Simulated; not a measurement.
**ZrO2, first-principles data**

ZrO2:
```
ZrO2
1.0
    3.55752     0.00000     0.00000
    0.00000     3.55752     0.00000
    0.00000     0.00000     5.11321
Zr O
2 4
Direct
  0.00000   0.00000   0.00000
  0.50000   0.50000   0.50000
  0.00000   0.50000   0.29344
  0.00000   0.50000   0.79344
  0.50000   0.00000   0.20656
  0.50000   0.00000   0.70656
```

Space group P4_2/nmc (No. 137); conventional cell a = b = 3.558 Å, c = 5.113 Å, α = β = γ = 90.00°.

Method: plane-wave PAW LDA. Structure relaxed to zero pressure with the same functional. Other levels are named where they apply.

### Cell and energy

| Property | Value |
|---|---|
| Volume per atom | 10.79 Å³ |
| Density | 6.32 g/cm³ |
| Formation energy from the elements (no fitted shifts) | -3.61 eV/atom |

### Electronic structure

| Property | Value |
|---|---|
| Band gap | 3.99 eV (indirect) |
| Valence-band maximum | at A |
| Conduction-band minimum | at Γ |
| Smallest direct gap on the standard path | 4.11 eV |
| Electron effective mass | 0.55, 0.55, 2.1 mₑ (principal values) |

### Mechanics

| Quantity | Value |
|---|---|
| Bulk modulus (Birch–Murnaghan fit) | 203 GPa |
| Pressure derivative B′ | 5.6 |
| Elastic constants (relaxed ions, GPa) | C11 = 399, C12 = 237, C13 = 75.9, C33 = 353, C44 = 46.5, C66 = 182 |
| Mechanical stability | stable (all eigenvalues of C positive) |
| Hill bulk and shear moduli | 210 and 90.3 GPa |
| Young's modulus | 237 GPa |
| Poisson's ratio | 0.31 |
| Debye temperature from the elastic constants | 570 K |

### Dielectric response

| Quantity | Result |
|---|---|
| Electronic dielectric constant ε∞ (DFPT) | 5.76 (xx = yy), 5.24 (zz) |
| Static dielectric constant ε0 (ions relaxed, cell fixed) | 51.2 (xx = yy), 20.1 (zz) |
| Born charges (a third of the trace) | Zr +5.52, O -2.76 e |

### Phonons

| Quantity | Result |
|---|---|
| Highest zone-centre frequency (without LO–TO term) | 660 cm⁻¹ |
| Zone-centre stability | no imaginary mode at Γ |
| Dynamical stability on the path | stable (no imaginary branch) |
| Zero-point energy | 69.6 meV/atom |
| Vibrational entropy at 300 K | 17.8 J/(K·mol of atoms) |

Measured values beside these (the calculation is for a static lattice, so differences also hold thermal and zero-point effects unless the basis says static lattice):

```tsv
quantity	measured	LDA	basis and source
ε∞	4.90	5.59	temperature not stated; as given in Matteo Gerosa, Carlo Enrico Bottani, Lucia Caramella et al., Physical Review B (2015), arXiv:1508.02174
```

This is a known high-temperature phase of the composition, computed here at zero pressure and temperature. Symmetry was held in the LDA relaxation. No spin polarisation was allowed. The references are the lowest solids computed at this level, not always the standard phases (solids in place of the gases). Scalar-relativistic: spin–orbit coupling is off unless named, which matters more the heavier the elements.

Potentials: the earlier of the program's two PAW sets. The files were generated under PBE; for other functionals the program regenerates the frozen cores, and for LDA and PBEsol the local potential too.
